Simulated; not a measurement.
**BSO (quartet): one geometry, many settings at a displaced geometry (v2)**

Aim: run BSO (quartet) at one geometry under a spread of methods and options, and see what each costs and gives.

The runs use an electronic-structure code, Gaussian basis; the settings change from run to run.

41 further runs of the same task are left out: 15 for a known fault of the program, 13 that didn't finish, 13 set aside as unsound or not needed.

## Step 1: The system

The geometry is a PBE0/def2-TZVP stationary point (not a proven minimum) with its atoms shifted at random (size 0.100 Å).

3 atoms, charge 0, spin multiplicity 4.

Atoms are counted from 1 here; the program's logs count them from 0.

Bond lengths: B1–S2 1.763 Å, S2–O3 1.538 Å. Angles: B1–S2–O3 110.6°.

## Step 2: CCSD(T)/cc-pVDZ

Input file in.yaml:

```yaml
crystal:
  periodic: [false, false, false]
  atoms:
    - {symbol: B, position_ang: [0.113778, -0.586796, 1.520188]}
    - {symbol: S, position_ang: [-0.051097, 0.418388, 0.081602]}
    - {symbol: O, position_ang: [0.025524, -0.442001, -1.190752]}
basis:
  gaussian: {orbitals: cc-pVDZ}
magnetization: {spin_polarized: true, initial_magnetization: 3}
hamiltonian: {xc: {name: PBE}}
correlation: {method: ccsd_t, electrons: valence}
scf: {omitted_lower_state_checks: [cluster_reference]}
```

The run is started by

```sh
$ dft run in.yaml --threads 1 --pin off --events-out ev --progress --plain --max-ram 2393MiB
```

The program printed:

```text
Functional definition: PBE
  name "PBE"
  cite "Perdew, Burke & Ernzerhof, Phys. Rev. Lett. 77, 3865 (1996) doi:10.1103/PhysRevLett.77.3865"
  parent pbe
  parameter kappa = 0.804
  parameter beta = 0.06672455060314922
  exchange = pbe_x(kappa = kappa, mu = beta*pi^2/3)
  correlation = pbe_c(beta = beta)
these checks for a lower state are left out or cut short: cluster_reference
453 factors; integrals over basis functions are off by at most 1.0e-3 eV
mean field evaluation 1: about -13541.0104 eV, gradient 3.3e1 eV
mean field evaluation 2: about -13541.0072 eV, gradient 3.3e1 eV
mean field evaluation 4: about -13540.4592 eV, gradient 2.4e1 eV
mean field evaluation 8: about -13545.4015 eV, gradient 3.4e-1 eV
mean field evaluation 16: about -13545.4022 eV, gradient 5.5e-4 eV
mean field evaluation 32: about -13544.4100 eV, gradient 8.7e-1 eV
mean field evaluation 64: about -13533.0508 eV, gradient 1.9e1 eV
mean field -13545.40219373 eV, -497.7843492163 hartree, gradient 2.1e-6 eV, S^2 3.755922; 7 other end points of the search recorded, 0 dependent functions left out
7 core orbitals not correlated: weight in the atoms' cores, before any rotation towards them, 1.000 or more for the frozen orbitals, at most 0.000 for the correlated occupied ones
reference -13520.21829621 eV, -496.8588580525 hartree; 9, 6 occupied and 30, 33 virtual orbitals, 453 factors
second order -10.61970320 eV of doubles, -0.73572060 eV of singles
cycle   1  -10.11323064 eV  change     1.2e0 eV  update   1.7e-1
cycle   2  -10.71613757 eV  change   -6.0e-1 eV  update   1.1e-1
cycle   3  -10.84497188 eV  change   -1.3e-1 eV  update   1.7e-2
cycle   4  -10.86882125 eV  change   -2.4e-2 eV  update   8.2e-3
cycle   5  -10.87512725 eV  change   -6.3e-3 eV  update   4.0e-3
cycle   6  -10.87622143 eV  change   -1.1e-3 eV  update   1.9e-3
cycle   7  -10.87660213 eV  change   -3.8e-4 eV  update   1.1e-3
cycle   8  -10.87756694 eV  change   -9.6e-4 eV  update   6.1e-4
cycle   9  -10.87782270 eV  change   -2.6e-4 eV  update   2.8e-4
cycle  10  -10.87777930 eV  change    4.3e-5 eV  update   1.4e-4
cycle  11  -10.87784104 eV  change   -6.2e-5 eV  update   6.8e-5
cycle  12  -10.87783114 eV  change    9.9e-6 eV  update   3.6e-5
cycle  13  -10.87781584 eV  change    1.5e-5 eV  update   1.6e-5
perturbative correction -0.49017678 eV, -0.0180136645 hartree
Total energy: -13531.58628883 eV, -497.2766240760 hartree
Checks for a lower state left out: cluster_reference
```

It took 17 s on 1 thread of Intel Xeon at 2.50GHz, shared host.

From the report: ⟨S²⟩ of the determinant 3.756 (pure quartet: 3.75); correlation -11.3680 eV; T1 0.028; largest double amplitude 0.05. The orbitals are Kohn-Sham ones, so correlation energy and T1 don't compare with those on Hartree-Fock orbitals.

## Step 3: MP2 on UHF/STO-3G

Input file in.yaml:

```yaml
crystal:
  periodic: [false, false, false]
  atoms:
    - {symbol: B, position_ang: [0.113778, -0.586796, 1.520188]}
    - {symbol: S, position_ang: [-0.051097, 0.418388, 0.081602]}
    - {symbol: O, position_ang: [0.025524, -0.442001, -1.190752]}
basis:
  gaussian: {orbitals: STO-3G}
magnetization: {spin_polarized: true, initial_magnetization: 3}
hamiltonian: {pseudopotentials: {relativity: scalar}}
correlation: {method: mp2, electrons: outside_noble_gas}
accuracy: high
```

Launched as before.

The program printed:

```text
Functional definition: HF
  name "HF"
  cite "Fock, Z. Phys. 61, 126 (1930) doi:10.1007/BF01340294"
  parent pbe
  exchange = exact_x
  correlation = 0
337 factors; integrals over basis functions are off by at most 2.6e-8 eV
mean field evaluation 1: about -13384.8754 eV, gradient 1.4e1 eV
mean field evaluation 2: about -13384.9701 eV, gradient 1.4e1 eV
mean field evaluation 4: about -13387.9100 eV, gradient 5.3e0 eV
mean field evaluation 8: about -13390.2059 eV, gradient 7.5e-1 eV
mean field evaluation 16: about -13390.2214 eV, gradient 1.6e-8 eV
mean field evaluation 32: about -13388.2960 eV, gradient 4.6e-1 eV
mean field evaluation 64: about -13389.6722 eV, gradient 3.8e-2 eV
mean field -13390.22142594 eV, -492.0815611854 hartree, gradient 1.6e-8 eV, S^2 3.779769; 11 other end points of the search recorded, 0 dependent functions left out
7 core orbitals not correlated: weight in the atoms' cores, before any rotation towards them, 1.000 or more for the frozen orbitals, at most 0.000 for the correlated occupied ones
reference -13390.22142594 eV, -492.0815611854 hartree; 9, 6 occupied and 3, 6 virtual orbitals, 337 factors
second order -1.46099062 eV of doubles, -0.00000000 eV of singles
Total energy: -13391.68241656 eV, -492.1352516002 hartree
Relativity: scalar
```

It took 3.3 s on 1 thread of Intel Xeon at 2.50GHz, shared host.

From the report: ⟨S²⟩ of the determinant 3.780 (pure quartet: 3.75).

## Step 4: MRCISD+Q(9,8)/STO-3G

Input file in.yaml:

```yaml
crystal:
  periodic: [false, false, false]
  atoms:
    - {symbol: B, position_ang: [0.113778, -0.586796, 1.520188]}
    - {symbol: S, position_ang: [-0.051097, 0.418388, 0.081602]}
    - {symbol: O, position_ang: [0.025524, -0.442001, -1.190752]}
basis:
  gaussian: {orbitals: STO-3G}
magnetization: {spin_polarized: false, initial_magnetization: 3}
correlation: {method: fic_mrcisd_q, electrons: outside_noble_gas, active_space: {window: {electrons: 9, orbitals: 8}}}
```

Launched as before.

The program printed:

```text
Functional definition: HF
  name "HF"
  cite "Fock, Z. Phys. 61, 126 (1930) doi:10.1007/BF01340294"
  parent pbe
  exchange = exact_x
  correlation = 0
233 factors; integrals over basis functions are off by at most 2.6e-5 eV
mean field evaluation 1: about -13360.0521 eV, gradient 2.2e1 eV
mean field evaluation 2: about -13360.1253 eV, gradient 2.2e1 eV
mean field evaluation 4: about -13364.5479 eV, gradient 6.6e0 eV
mean field evaluation 8: about -13366.1770 eV, gradient 8.7e-1 eV
mean field evaluation 16: about -13366.1840 eV, gradient 2.2e-6 eV
mean field evaluation 32: about -13364.2703 eV, gradient 1.0e-5 eV
mean field evaluation 64: about -13365.6051 eV, gradient 8.3e-3 eV
mean field evaluation 96: about -13364.4797 eV, gradient 6.6e0 eV
mean field -13366.18402071 eV, -491.1982028362 hartree, gradient 2.2e-6 eV, S^2 3.750000; 13 other end points of the search recorded, 0 dependent functions left out
reference -13366.18402071 eV, -491.1982028362 hartree; 16, 13 occupied and 3, 6 virtual orbitals, 233 factors
state -13367.54470067 eV, -491.2482069024 hartree
contracted CI cycle   1: correlation 0.00000000 eV, 0.0000000000 hartree, residual 6.19e0 eV
contracted CI cycle   2: correlation -0.92550780 eV, -0.0340117843 hartree, residual 1.44e0 eV
contracted CI cycle   3: correlation -0.98451608 eV, -0.0361802985 hartree, residual 5.78e-1 eV
contracted CI cycle   4: correlation -0.99303351 eV, -0.0364933083 hartree, residual 2.24e-1 eV
contracted CI cycle   5: correlation -0.99451060 eV, -0.0365475903 hartree, residual 8.42e-2 eV
contracted CI cycle   6: correlation -0.99468349 eV, -0.0365539439 hartree, residual 3.02e-2 eV
contracted CI cycle   7: correlation -0.99470306 eV, -0.0365546632 hartree, residual 9.24e-3 eV
contracted CI cycle   8: correlation -0.99470514 eV, -0.0365547398 hartree, residual 3.46e-3 eV
contracted CI cycle   9: correlation -0.99470544 eV, -0.0365547506 hartree, residual 1.31e-3 eV
state -13367.54470067 eV, -491.2482069024 hartree; corrected -13368.57119764 eV, -491.2859299703 hartree
Total energy: -13368.57119764 eV, -491.2859299703 hartree
```

Run time: 17 s. Hardware: 1 thread of Intel Xeon at 2.50GHz, shared host.

From the report: 790 determinants; active occupations 1.99, 1.96, 1.96, 1.01, 1.00, 1.00, 0.04, 0.04.

## Step 5: CASSCF(7,6)/cc-pVDZ

Input file in.yaml:

```yaml
crystal:
  periodic: [false, false, false]
  atoms:
    - {symbol: B, position_ang: [0.113778, -0.586796, 1.520188]}
    - {symbol: S, position_ang: [-0.051097, 0.418388, 0.081602]}
    - {symbol: O, position_ang: [0.025524, -0.442001, -1.190752]}
basis:
  gaussian: {orbitals: cc-pVDZ}
magnetization: {spin_polarized: false, initial_magnetization: 3}
correlation: {active_space: {window: {electrons: 7, orbitals: 6}}}
accuracy: high
```

Launched as before.

The program printed:

```text
Functional definition: HF
  name "HF"
  cite "Fock, Z. Phys. 61, 126 (1930) doi:10.1007/BF01340294"
  parent pbe
  exchange = exact_x
  correlation = 0
956 factors; integrals over basis functions are off by at most 3.1e-9 eV
mean field evaluation 1: about -13516.9509 eV, gradient 2.9e1 eV
mean field evaluation 2: about -13517.0142 eV, gradient 3.0e1 eV
mean field evaluation 4: about -13520.1826 eV, gradient 6.6e0 eV
mean field evaluation 8: about -13521.4142 eV, gradient 1.8e0 eV
mean field evaluation 16: about -13521.4675 eV, gradient 3.3e-8 eV
mean field evaluation 32: about -13520.8327 eV, gradient 1.7e-8 eV
mean field evaluation 64: about -13519.2817 eV, gradient 1.1e0 eV
mean field evaluation 96: about -13521.3464 eV, gradient 1.6e0 eV
mean field evaluation 128: about -13520.0753 eV, gradient 1.2e-2 eV
mean field -13521.46748378 eV, -496.9047648492 hartree, gradient 3.3e-8 eV, S^2 3.750000; 13 other end points of the search recorded, 0 dependent functions left out
reference -13521.46748378 eV, -496.9047648492 hartree; 16, 13 occupied and 30, 33 virtual orbitals, 956 factors
state -13522.38628192 eV, -496.9385300580 hartree
Total energy: -13522.38628192 eV, -496.9385300580 hartree
```

Run time: 28 s. Hardware: 1 thread of Intel Xeon at 2.50GHz, shared host.

From the report: 90 determinants; active occupations 1.98, 1.97, 1.01, 1.00, 1.00, 0.03.

(Continued in part 2 of 2.)
